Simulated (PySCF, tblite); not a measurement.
# C2H4: fragmentation of the cation, part 4 of 4

tblite 0.8.0 and PySCF 2.14.0. Atoms count from 0. Earlier steps stand in the parts before.

### Step 38. Single point (C2H2+ (doublet)): wavefunction

Geometry: PBE0-D3(BJ)/def2-SVP.

What the job is given:

```
{"job": {"kind": "sp", "xc": "MP2", "basis": "ma-def2-TZVP", "grid": 2}, "charge": 1, "multiplicity": 2}
C     -0.600773    -0.041931    -0.023245
C      0.668357     0.040616    -0.011851
H      1.278906    -0.883407    -0.145908
H      1.150672     1.036347     0.131418
```

With the program's defaults for keys left out, this is: wavefunction single point, frozen core, gas phase.

The program printed:

```text
final grid: 33160 points
cycle   1  E = -76.2980645085  dE =  5.347e-01  |g| = 3.492e-01  |ddm| = 9.759e-01
cycle   2  E = -76.3968452079  dE = -9.878e-02  |g| = 1.414e-01  |ddm| = 4.069e-01
cycle   3  E = -76.4124094084  dE = -1.556e-02  |g| = 5.984e-02  |ddm| = 1.240e-01
cycle   4  E = -76.4183276206  dE = -5.918e-03  |g| = 3.605e-02  |ddm| = 7.889e-02
cycle   5  E = -76.4206228731  dE = -2.295e-03  |g| = 2.245e-02  |ddm| = 3.826e-02
cycle   6  E = -76.4224592549  dE = -1.836e-03  |g| = 1.647e-02  |ddm| = 4.419e-02
cycle   7  E = -76.4238867653  dE = -1.428e-03  |g| = 1.329e-02  |ddm| = 4.389e-02
cycle   8  E = -76.4258062642  dE = -1.919e-03  |g| = 6.447e-03  |ddm| = 8.593e-02
cycle   9  E = -76.4261380703  dE = -3.318e-04  |g| = 1.678e-03  |ddm| = 5.002e-02
cycle  10  E = -76.4261371932  dE =  8.771e-07  |g| = 9.487e-04  |ddm| = 8.886e-03
cycle  11  E = -76.4261406030  dE = -3.410e-06  |g| = 6.610e-04  |ddm| = 9.647e-03
cycle  12  E = -76.4261428586  dE = -2.256e-06  |g| = 2.139e-04  |ddm| = 4.754e-03
cycle  13  E = -76.4261430568  dE = -1.982e-07  |g| = 5.878e-05  |ddm| = 8.667e-04
cycle  14  E = -76.4261430700  dE = -1.318e-08  |g| = 2.140e-05  |ddm| = 2.984e-04
cycle  15  E = -76.4261430720  dE = -2.047e-09  |g| = 1.158e-05  |ddm| = 1.309e-04
converged SCF energy = -76.4261430720
E(HF, exact integrals) = -76.4261693370
E(MP2) = -76.6515919302
```

It took 1.2 s on 1 thread of Arm Neoverse V1, shared host.

### Step 39. Single point (H₂): wavefunction

Geometry: PBE0-D3(BJ)/def2-SVP.

What the job is given:

```
{"job": {"kind": "sp", "xc": "MP2", "basis": "ma-def2-TZVP", "grid": 2}, "charge": 0, "multiplicity": 1}
H     -0.098584     0.061242    -0.000943
H      0.104098    -0.058706     0.722646
```

Method: wavefunction single point, frozen core, gas phase.

The program printed:

```text
final grid: 10744 points
cycle   1  E = -1.1311886736  dE = -3.213e-01  |g| = 4.417e-02  |ddm| = 4.609e-01
cycle   2  E = -1.1320830415  dE = -8.944e-04  |g| = 6.878e-03  |ddm| = 3.531e-02
cycle   3  E = -1.1321125023  dE = -2.946e-05  |g| = 7.058e-04  |ddm| = 9.462e-03
cycle   4  E = -1.1321127656  dE = -2.633e-07  |g| = 1.391e-05  |ddm| = 1.192e-03
cycle   5  E = -1.1321127657  dE = -4.487e-11  |g| = 5.189e-07  |ddm| = 7.200e-06
converged SCF energy = -1.1321127657
E(HF, exact integrals) = -1.1321038855
E(MP2) = -1.1599314647
```

Wall time 0.03 s (1 thread of Arm Neoverse V1, shared host).

### Step 40. Fragmentation of the cation: MP2/ma-def2-TZVP

This step combines the energies above: geometries from PBE0-D3(BJ)/def2-SVP, zero-point and thermal terms from PBE0-D3(BJ)/def2-SVP.

What the job is given:

```
{"job": {"kind": "ms", "cap": 5, "geom": {"xc": "PBE0", "basis": "def2-SVP", "d3": "d3bj", "grid": 1}, "hess": 1, "level": {"xc": "MP2", "basis": "ma-def2-TZVP"}}, "charge": 0, "multiplicity": 1}
C     -0.663145    -0.037698    -0.013767
C      0.665256     0.038829    -0.000570
H     -1.291271     0.847252     0.127173
H     -1.182607    -0.988777    -0.165921
H      1.293400    -0.846115    -0.141471
H      1.184698     0.989911     0.151626
```

Output (the driver's rows laid out field by field):

```text
fragmentation thresholds of the radical cation, MP2/ma-def2-TZVP // PBE0-D3(BJ)/def2-SVP

row 1
  mz                      27
  route                   bond cut
  ion                     formula C2H3, charge 1, multiplicity 1, smiles [CH+]=C, kept yes, pieces 1, point_group C2v
  lost                    formula H, charge 0, multiplicity 2, smiles [H], kept yes, pieces 1
  threshold_ev            13.1812
  electronic_ev           13.6296
  enthalpy                1279.4

row 2
  mz                      26
  route                   H2 lost
  ion                     formula C2H2, charge 1, multiplicity 2, smiles [C+]=C, kept yes, pieces 1, point_group C2v
  lost                    formula H2, charge 0, multiplicity 1, smiles [H][H], kept yes, pieces 1, point_group Dinfh
  threshold_ev            15.1988
  electronic_ev           15.7073
  enthalpy                1476.18
  flags                   spin_contaminated
```

Run time: 8.1 s. Hardware: 1 thread of Arm Neoverse V1, shared host.

Some single points behind these values are not shown above.

In short:

```csv
quantity,value
vertical ionisation,10.65 eV
adiabatic ionisation,10.44 eV
```

Thresholds above the neutral molecule, for the routes that were computed (an m/z can be reached lower by another route):

```
m/z      ion    lost     route     eV
 27  [CH+]=C     [H]  bond cut  13.18
 26   [C+]=C  [H][H]   H2 lost  15.20
```

### Step 41. Single point (C2H4): HF/ma-def2-TZVP

Geometry: PBE0-D3(BJ)/def2-SVP.

What the job is given:

```
{"job": {"kind": "sp", "xc": "HF", "basis": "ma-def2-TZVP", "grid": 2}, "charge": 0, "multiplicity": 1}
C     -0.663145    -0.037698    -0.013767
C      0.665256     0.038829    -0.000570
H     -1.291271     0.847252     0.127173
H     -1.182607    -0.988777    -0.165921
H      1.293400    -0.846115    -0.141471
H      1.184698     0.989911     0.151626
```

The program printed:

```text
final grid: 43904 points
cycle   1  E = -78.0432550608  dE =  8.600e-02  |g| = 2.318e-01  |ddm| = 1.473e+00
cycle   2  E = -78.0626438166  dE = -1.939e-02  |g| = 6.014e-02  |ddm| = 1.954e-01
cycle   3  E = -78.0641674279  dE = -1.524e-03  |g| = 1.319e-02  |ddm| = 6.652e-02
cycle   4  E = -78.0642235601  dE = -5.613e-05  |g| = 2.615e-03  |ddm| = 1.136e-02
cycle   5  E = -78.0642272628  dE = -3.703e-06  |g| = 6.645e-04  |ddm| = 2.871e-03
cycle   6  E = -78.0642275965  dE = -3.336e-07  |g| = 1.545e-04  |ddm| = 1.021e-03
cycle   7  E = -78.0642276197  dE = -2.322e-08  |g| = 1.427e-05  |ddm| = 2.925e-04
cycle   8  E = -78.0642276198  dE = -1.554e-10  |g| = 1.946e-06  |ddm| = 3.918e-05
converged SCF energy = -78.0642276198
```

Run time: 0.23 s. Hardware: 1 thread of Arm Neoverse V1, shared host.

### Step 42. Single point (C₂H₄+ (doublet)): HF/ma-def2-TZVP

Geometry: PBE0-D3(BJ)/def2-SVP, that of another charge or spin state.

Settings changed since step 41:

```diff
@@ -1,2 +1,2 @@
-{"job": {"kind": "sp", "xc": "HF", "basis": "ma-def2-TZVP", "grid": 2}, "charge": 0, "multiplicity": 1}
+{"job": {"kind": "sp", "xc": "HF", "basis": "ma-def2-TZVP", "grid": 2}, "charge": 1, "multiplicity": 2}
 C     -0.663145    -0.037698    -0.013767
```

The program printed:

```text
final grid: 43904 points
cycle   1  E = -77.7320283334  dE = -4.602e-02  |g| = 9.784e-02  |ddm| = 2.421e-01
cycle   2  E = -77.7359493132  dE = -3.921e-03  |g| = 2.615e-02  |ddm| = 8.006e-02
cycle   3  E = -77.7363231427  dE = -3.738e-04  |g| = 5.772e-03  |ddm| = 1.856e-02
cycle   4  E = -77.7363635014  dE = -4.036e-05  |g| = 1.976e-03  |ddm| = 9.017e-03
cycle   5  E = -77.7363706716  dE = -7.170e-06  |g| = 5.525e-04  |ddm| = 3.764e-03
cycle   6  E = -77.7363712709  dE = -5.993e-07  |g| = 6.429e-05  |ddm| = 1.204e-03
cycle   7  E = -77.7363712775  dE = -6.574e-09  |g| = 9.715e-06  |ddm| = 1.785e-04
converged SCF energy = -77.7363712775
```

Run time: 0.26 s. Hardware: 1 thread of Arm Neoverse V1, shared host.

### Step 43. Single point (C2H4): HF/ma-def2-TZVP

Geometry: PBE0-D3(BJ)/def2-SVP, that of another charge or spin state.

What the job is given:

```
{"job": {"kind": "sp", "xc": "HF", "basis": "ma-def2-TZVP", "grid": 2}, "charge": 0, "multiplicity": 1}
C     -0.692562    -0.038658    -0.021717
C      0.696469     0.041096    -0.007143
H     -1.315837     0.789835     0.351288
H     -1.209169    -0.932810    -0.405884
H      1.319362    -0.863365     0.081975
H      1.213520     1.010951    -0.084894
```

The program printed:

```text
final grid: 43904 points
cycle   1  E = -78.0177011194  dE = -2.759e-02  |g| = 2.324e-01  |ddm| = 1.471e+00
cycle   2  E = -78.0379180327  dE = -2.022e-02  |g| = 6.489e-02  |ddm| = 1.954e-01
cycle   3  E = -78.0395953186  dE = -1.677e-03  |g| = 2.030e-02  |ddm| = 6.962e-02
cycle   4  E = -78.0397281084  dE = -1.328e-04  |g| = 2.713e-03  |ddm| = 1.715e-02
cycle   5  E = -78.0397335641  dE = -5.456e-06  |g| = 8.088e-04  |ddm| = 4.238e-03
cycle   6  E = -78.0397341417  dE = -5.776e-07  |g| = 1.944e-04  |ddm| = 1.326e-03
cycle   7  E = -78.0397341798  dE = -3.815e-08  |g| = 1.696e-05  |ddm| = 3.977e-04
cycle   8  E = -78.0397341801  dE = -2.162e-10  |g| = 2.595e-06  |ddm| = 7.207e-05
converged SCF energy = -78.0397341801
```

Wall time 0.23 s (1 thread of Arm Neoverse V1, shared host).

### Step 44. Single point (C2H4+ (doublet), [CH2][CH2+]): HF/ma-def2-TZVP

Geometry: PBE0-D3(BJ)/def2-SVP.

Settings changed since step 43:

```diff
@@ -1,2 +1,2 @@
-{"job": {"kind": "sp", "xc": "HF", "basis": "ma-def2-TZVP", "grid": 2}, "charge": 0, "multiplicity": 1}
+{"job": {"kind": "sp", "xc": "HF", "basis": "ma-def2-TZVP", "grid": 2}, "charge": 1, "multiplicity": 2}
 C     -0.692562    -0.038658    -0.021717
```

The program printed:

```text
final grid: 43904 points
cycle   1  E = -77.7330713540  dE = -4.236e-02  |g| = 9.243e-02  |ddm| = 2.340e-01
cycle   2  E = -77.7369497211  dE = -3.878e-03  |g| = 2.594e-02  |ddm| = 7.452e-02
cycle   3  E = -77.7373752068  dE = -4.255e-04  |g| = 7.526e-03  |ddm| = 1.828e-02
cycle   4  E = -77.7374658386  dE = -9.063e-05  |g| = 2.459e-03  |ddm| = 1.117e-02
cycle   5  E = -77.7374782087  dE = -1.237e-05  |g| = 6.992e-04  |ddm| = 4.739e-03
cycle   6  E = -77.7374791929  dE = -9.842e-07  |g| = 1.449e-04  |ddm| = 1.452e-03
cycle   7  E = -77.7374792331  dE = -4.024e-08  |g| = 4.142e-05  |ddm| = 2.961e-04
cycle   8  E = -77.7374792368  dE = -3.633e-09  |g| = 1.002e-05  |ddm| = 7.021e-05
converged SCF energy = -77.7374792368
```

Run time: 0.28 s. Hardware: 1 thread of Arm Neoverse V1, shared host.

### Step 45. Single point (C₂H₃+): HF/ma-def2-TZVP

Geometry: PBE0-D3(BJ)/def2-SVP.

What the job is given:

```
{"job": {"kind": "sp", "xc": "HF", "basis": "ma-def2-TZVP", "grid": 2}, "charge": 1, "multiplicity": 1}
C     -0.472970    -0.399103    -0.072045
C      0.729816    -0.021963    -0.021533
H     -1.516524    -0.726401    -0.116744
H      1.566914    -0.742350    -0.157428
H      0.995741     1.042893     0.161085
```

The program printed:

```text
final grid: 38536 points
cycle   1  E = -77.0379278994  dE =  4.895e-01  |g| = 4.329e-01  |ddm| = 1.458e+00
cycle   2  E = -77.1038801847  dE = -6.595e-02  |g| = 1.814e-01  |ddm| = 4.003e-01
cycle   3  E = -77.1132956377  dE = -9.415e-03  |g| = 5.429e-02  |ddm| = 1.508e-01
cycle   4  E = -77.1151030951  dE = -1.807e-03  |g| = 2.572e-02  |ddm| = 5.869e-02
cycle   5  E = -77.1154998388  dE = -3.967e-04  |g| = 1.007e-02  |ddm| = 2.087e-02
cycle   6  E = -77.1156428579  dE = -1.430e-04  |g| = 2.996e-03  |ddm| = 1.809e-02
cycle   7  E = -77.1156512742  dE = -8.416e-06  |g| = 3.630e-04  |ddm| = 5.479e-03
cycle   8  E = -77.1156513356  dE = -6.140e-08  |g| = 7.691e-05  |ddm| = 5.478e-04
cycle   9  E = -77.1156513387  dE = -3.148e-09  |g| = 1.230e-05  |ddm| = 1.422e-04
converged SCF energy = -77.1156513387
```

Wall time 0.2 s (1 thread of Arm Neoverse V1, shared host).

### Step 46. Single point (C2H2+ (doublet)): HF/ma-def2-TZVP

Geometry: PBE0-D3(BJ)/def2-SVP.

What the job is given:

```
{"job": {"kind": "sp", "xc": "HF", "basis": "ma-def2-TZVP", "grid": 2}, "charge": 1, "multiplicity": 2}
C     -0.600773    -0.041931    -0.023245
C      0.668357     0.040616    -0.011851
H      1.278906    -0.883407    -0.145908
H      1.150672     1.036347     0.131418
```

The program printed:

```text
final grid: 33160 points
cycle   1  E = -76.2980645085  dE =  5.347e-01  |g| = 3.492e-01  |ddm| = 9.759e-01
cycle   2  E = -76.3968452079  dE = -9.878e-02  |g| = 1.414e-01  |ddm| = 4.069e-01
cycle   3  E = -76.4124094084  dE = -1.556e-02  |g| = 5.984e-02  |ddm| = 1.240e-01
cycle   4  E = -76.4183276206  dE = -5.918e-03  |g| = 3.605e-02  |ddm| = 7.889e-02
cycle   5  E = -76.4206228731  dE = -2.295e-03  |g| = 2.245e-02  |ddm| = 3.826e-02
cycle   6  E = -76.4224592549  dE = -1.836e-03  |g| = 1.647e-02  |ddm| = 4.419e-02
cycle   7  E = -76.4238867653  dE = -1.428e-03  |g| = 1.329e-02  |ddm| = 4.389e-02
cycle   8  E = -76.4258062642  dE = -1.919e-03  |g| = 6.447e-03  |ddm| = 8.593e-02
cycle   9  E = -76.4261380703  dE = -3.318e-04  |g| = 1.678e-03  |ddm| = 5.002e-02
cycle  10  E = -76.4261371932  dE =  8.771e-07  |g| = 9.487e-04  |ddm| = 8.886e-03
cycle  11  E = -76.4261406030  dE = -3.410e-06  |g| = 6.610e-04  |ddm| = 9.647e-03
cycle  12  E = -76.4261428586  dE = -2.256e-06  |g| = 2.139e-04  |ddm| = 4.754e-03
cycle  13  E = -76.4261430568  dE = -1.982e-07  |g| = 5.878e-05  |ddm| = 8.667e-04
cycle  14  E = -76.4261430700  dE = -1.318e-08  |g| = 2.140e-05  |ddm| = 2.984e-04
cycle  15  E = -76.4261430720  dE = -2.047e-09  |g| = 1.158e-05  |ddm| = 1.309e-04
converged SCF energy = -76.4261430720
```

Run time: 0.37 s. Hardware: 1 thread of Arm Neoverse V1, shared host.

### Step 47. Single point (H₂): HF/ma-def2-TZVP

Geometry: PBE0-D3(BJ)/def2-SVP.

What the job is given:

```
{"job": {"kind": "sp", "xc": "HF", "basis": "ma-def2-TZVP", "grid": 2}, "charge": 0, "multiplicity": 1}
H     -0.098584     0.061242    -0.000943
H      0.104098    -0.058706     0.722646
```

The program printed:

```text
final grid: 10744 points
cycle   1  E = -1.1311886736  dE = -3.213e-01  |g| = 4.417e-02  |ddm| = 4.609e-01
cycle   2  E = -1.1320830415  dE = -8.944e-04  |g| = 6.878e-03  |ddm| = 3.531e-02
cycle   3  E = -1.1321125023  dE = -2.946e-05  |g| = 7.058e-04  |ddm| = 9.462e-03
cycle   4  E = -1.1321127656  dE = -2.633e-07  |g| = 1.391e-05  |ddm| = 1.192e-03
cycle   5  E = -1.1321127657  dE = -4.487e-11  |g| = 5.189e-07  |ddm| = 7.200e-06
converged SCF energy = -1.1321127657
```

It took 0.03 s on 1 thread of Arm Neoverse V1, shared host.

### Step 48. Fragmentation of the cation: HF/ma-def2-TZVP

This step combines the energies above: geometries from PBE0-D3(BJ)/def2-SVP, zero-point and thermal terms from PBE0-D3(BJ)/def2-SVP.

What the job is given:

```
{"job": {"kind": "ms", "cap": 5, "geom": {"xc": "PBE0", "basis": "def2-SVP", "d3": "d3bj", "grid": 1}, "hess": 1, "level": {"xc": "HF", "basis": "ma-def2-TZVP"}}, "charge": 0, "multiplicity": 1}
C     -0.663145    -0.037698    -0.013767
C      0.665256     0.038829    -0.000570
H     -1.291271     0.847252     0.127173
H     -1.182607    -0.988777    -0.165921
H      1.293400    -0.846115    -0.141471
H      1.184698     0.989911     0.151626
```

Output (the driver's rows laid out field by field):

```text
fragmentation thresholds of the radical cation, HF/ma-def2-TZVP // PBE0-D3(BJ)/def2-SVP

row 1
  mz                      27
  route                   bond cut
  ion                     formula C2H3, charge 1, multiplicity 1, smiles [CH+]=C, kept yes, pieces 1, point_group C2v
  lost                    formula H, charge 0, multiplicity 2, smiles [H], kept yes, pieces 1
  threshold_ev            11.7631
  electronic_ev           12.2116
  enthalpy                1142.57

row 2
  mz                      26
  route                   H2 lost
  ion                     formula C2H2, charge 1, multiplicity 2, smiles [C+]=C, kept yes, pieces 1, point_group C2v
  lost                    formula H2, charge 0, multiplicity 1, smiles [H][H], kept yes, pieces 1, point_group Dinfh
  threshold_ev            13.2597
  electronic_ev           13.7682
  enthalpy                1289.09
  flags                   spin_contaminated
```

It took 1.9 s on 1 thread of Arm Neoverse V1, shared host.

Some single points behind these values are not shown above.

Key values:

```
            quantity    value
 vertical ionisation  8.92 eV
adiabatic ionisation  8.83 eV
```

Thresholds above the neutral molecule, for the routes that were computed (an m/z can be reached lower by another route):

| m/z | ion | lost | route | eV |
| --- | --- | --- | --- | --- |
| 27 | [CH+]=C | [H] | bond cut | 11.76 |
| 26 | [C+]=C | [H][H] | H2 lost | 13.26 |

### Step 49. Results

What follows sums up all 4 parts.

```
                                             quantity                     value
            strongest single infrared mode (GFN2-xTB)      3129 cm⁻¹, 93 km/mol
                         zero-point energy (GFN2-xTB)             31.3 kcal/mol
                                          point group                       D2h
                 rotational constants (main isotopes)  144.57, 30.04, 24.87 GHz
 vertical ionisation (step 24, PBE0-D3(BJ)/def2-TZVP)                  10.47 eV
adiabatic ionisation (step 24, PBE0-D3(BJ)/def2-TZVP)                  10.20 eV
                                      lowest fragment        m/z 27 at 13.25 eV
  vertical ionisation (step 32, CCSD(T)/ma-def2-TZVP)                  10.63 eV
 adiabatic ionisation (step 32, CCSD(T)/ma-def2-TZVP)                  10.37 eV
                                      lowest fragment        m/z 27 at 13.16 eV
      vertical ionisation (step 40, MP2/ma-def2-TZVP)                  10.65 eV
     adiabatic ionisation (step 40, MP2/ma-def2-TZVP)                  10.44 eV
                                      lowest fragment        m/z 27 at 13.18 eV
       vertical ionisation (step 48, HF/ma-def2-TZVP)                   8.92 eV
      adiabatic ionisation (step 48, HF/ma-def2-TZVP)                   8.83 eV
                                      lowest fragment        m/z 27 at 11.76 eV
```

**Reading.** All 12 modes are real, so the xTB geometry is a minimum. The strongest single mode, at 3129 cm⁻¹, has its largest shares on H5, H4, H3 and H2 (the list is cut at 4 atoms). Unscaled tight-binding wavenumbers are off by several per cent, some by more. Its intensities can rank the bands wrongly. Over 2 steps the energy fell by 0.027 eV; of the close pairs, C1–H5 changed most, 1.078 to 1.094 Å (PBE0/def2-SVP). At PBE0-D3(BJ)/def2-TZVP the lowest of the channels listed gives m/z 27; these are thermochemical thresholds for the fragments as drawn, without barriers or kinetic shifts, and lower isomers or channels can be missing. In steps 30, 38, 46 the state is spin-contaminated. At CCSD(T)/ma-def2-TZVP the lowest of the channels listed gives m/z 27; these are thermochemical thresholds for the fragments as drawn, without barriers or kinetic shifts, and lower isomers or channels can be missing. At MP2/ma-def2-TZVP the lowest of the channels listed gives m/z 27; these are thermochemical thresholds for the fragments as drawn, without barriers or kinetic shifts, and lower isomers or channels can be missing. At HF/ma-def2-TZVP the lowest of the channels listed gives m/z 27; these are thermochemical thresholds for the fragments as drawn, without barriers or kinetic shifts, and lower isomers or channels can be missing. Hartree-Fock lacks correlation, so its bond and fragment energies are far off.

A measured vertical value is 10.68 eV (NIST CCCBDB values in ase.data.cccbdb_ip). The calculated vertical value at PBE0-D3(BJ)/def2-TZVP of 10.47 eV is off by -0.21 eV.

A measured adiabatic value is 10.51 eV (NIST CCCBDB values in ase.data.cccbdb_ip). The calculated adiabatic value at PBE0-D3(BJ)/def2-TZVP of 10.20 eV is off by -0.31 eV.
